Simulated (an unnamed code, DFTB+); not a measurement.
## Loss of C2H6: C5H10 → C3H4 + C2H6

Species: C5H10 (1,1-dimethylcyclopropane) `CC1(C)CC1`, singlet; C3H4 `C#CC`, singlet; C2H6 (ethane) `CC`, singlet. 

Shapes, held fixed at every level: PBE0-D4/def2-TZVP. Programs: unnamed code, DFTB+ 25.1. The zero-point and thermal change to 298 K, harmonic and unscaled (PBE0-D4/def2-TZVP), is -12.1 kJ/mol.

**The experiment to reproduce.** Tabulated heats of formation (Active Thermochemical Tables, CRC Handbook of Chemistry and Physics): C5H10 -8.2 (CRC); C3H4 +185.8 (ATcT); C2H6 -83.8 (ATcT) kJ/mol, which give ΔH(298 K) = +110.3 kJ/mol.

```tsv
level	kind	ΔH (kJ/mol)	computed − measured
DFTB3-D3(BJ)	semi-empirical	+87.9	-22.3
PBE-D4/def2-TZVPP	GGA	+129.1	+18.9
B3LYP-D4/def2-TZVPP	global hybrid	+101.0	-9.2
BHLYP-D4/def2-TZVPP	global hybrid	+114.3	+4.1
wB97M-V/def2-TZVPP	range-separated hybrid	+121.5	+11.2
MP2/def2-SVP	perturbation theory	+135.5	+25.2
CCSD(T)/def2-SVP	coupled cluster or CI	+126.6	+16.3
CCSD/def2-SVP	coupled cluster or CI	+125.5	+15.3
CCSD(T)/CBS estimate	coupled cluster or CI	+111.3	+1.1
```

Nearest: CCSD(T)/CBS estimate (+1.1); farthest: MP2/def2-SVP (+25.2). 3 of 9 levels lie within 10 kJ/mol. The CBS estimate extrapolates MP2 from def2-TZVPP and def2-QZVPP and adds CCSD(T) − MP2 in the triple-zeta set, cores frozen.

Hardware: 1 to 4 threads of various AMD EPYC, Arm Neoverse and Intel Xeon processors (where recorded). The unnamed code was a development build.
